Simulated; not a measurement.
Equilibrium volume per atom of some elemental solids other than molecular ones

Method: PBE (plane waves, PAW). References are measured values corrected to a static lattice.

Values in Å³/atom.

| solid | reference | PBE | error (%) |
|---|---|---|---|
| hcp Zr | 23.18¶ | 23.39 | +0.9 |
| hcp Tl | 27.99¶ | 31.43 | +12.3 |
| body-centred tetragonal In | 25.70¶ | 27.47 | +6.9 |
| hcp Ru | 13.45¶ | 13.77 | +2.4 |
| hcp Zn | 14.86¶ | 15.24 | +2.6 |
| hcp Os | 13.85¶ | 14.28 | +3.1 |
| hcp Hf | 22.30¶ | 22.53 | +1.0 |
| hcp Re | 14.62¶ | 14.95 | +2.3 |
| hcp Cd | 21.01¶ | 22.89 | +8.9 |
| hcp Mg | 22.65¶ | 22.95 | +1.3 |
| hcp Ti | 17.50¶ | 17.39 | -0.6 |
| hcp Sc | 24.77¶ | 24.65 | -0.5 |
| hcp Y | 32.95¶ | 32.88 | -0.2 |
| hcp Co | 10.96¶ | 10.86 | -0.9 |

Over these 14 solids the mean error is +2.8 %, the mean absolute error 3.1 % (median 1.8 %), and the worst case hcp Tl at +12.3 %; the value is too high in 10 of 14 cases.

All these references are brought to a static lattice.

Spin–orbit coupling is left out, also for the solids with elements from indium on (hcp Tl, body-centred tetragonal In, hcp Os, hcp Hf, hcp Re); its size isn't shown.

¶ marks references of a special kind: hcp Zr, 23.18 Å³/atom (measured, copied from a table, unchecked, extrapolated to 0 K and zero-point effects removed; as tabulated in Lejaeghere et al. (2013), arXiv:1204.2733); hcp Tl, 27.99 Å³/atom (measured, copied from a table, unchecked, extrapolated to 0 K and zero-point effects removed; as tabulated in Lejaeghere et al. (2013), arXiv:1204.2733); body-centred tetragonal In, 25.70 Å³/atom (measured, copied from a table, unchecked, extrapolated to 0 K and zero-point effects removed; as tabulated in Lejaeghere et al. (2013), arXiv:1204.2733); hcp Ru, 13.45 Å³/atom (measured, copied from a table, unchecked, extrapolated to 0 K and zero-point effects removed; as tabulated in Lejaeghere et al. (2013), arXiv:1204.2733); hcp Zn, 14.86 Å³/atom (measured, copied from a table, unchecked, extrapolated to 0 K and zero-point effects removed; as tabulated in Lejaeghere et al. (2013), arXiv:1204.2733); hcp Os, 13.85 Å³/atom (measured, copied from a table, unchecked, extrapolated to 0 K and zero-point effects removed; as tabulated in Lejaeghere et al. (2013), arXiv:1204.2733); hcp Hf, 22.30 Å³/atom (measured, copied from a table, unchecked, extrapolated to 0 K and zero-point effects removed; as tabulated in Lejaeghere et al. (2013), arXiv:1204.2733); hcp Re, 14.62 Å³/atom (measured, copied from a table, unchecked, extrapolated to 0 K and zero-point effects removed; as tabulated in Lejaeghere et al. (2013), arXiv:1204.2733); hcp Cd, 21.01 Å³/atom (measured, copied from a table, unchecked, extrapolated to 0 K and zero-point effects removed; as tabulated in Lejaeghere et al. (2013), arXiv:1204.2733); hcp Mg, 22.65 Å³/atom (measured, copied from a table, unchecked, extrapolated to 0 K and zero-point effects removed; as tabulated in Lejaeghere et al. (2013), arXiv:1204.2733); and 4 more.

Differences are worked out from the printed values.

Caveats: the program's density-functional and Hartree–Fock values are scalar-relativistic unless marked +SOC, with PAW data made under PBE.

The program's runs of these crystals have no spin polarisation, but for hcp Co.

Density-functional runs with spin start from parallel moments for hcp Co.

Not in this set, of the elemental solids other than molecular ones with a reference value in our tables and a result at some level: 2 for a published cell of unstated conditions; 2 for a reference at room or unstated temperature; 2 for a cell known from the COD alone. These can be a level's best or worst cases. Solids without a released value at any level aren't counted. Cubic solids are told by their lattice constant and aren't counted here. Layered and molecular crystals are counted apart. The metals Ce to Yb are counted apart.

References as tabulated in Lejaeghere et al. (2013), arXiv:1204.2733.

The program is a quantum-chemistry and plane-wave code.
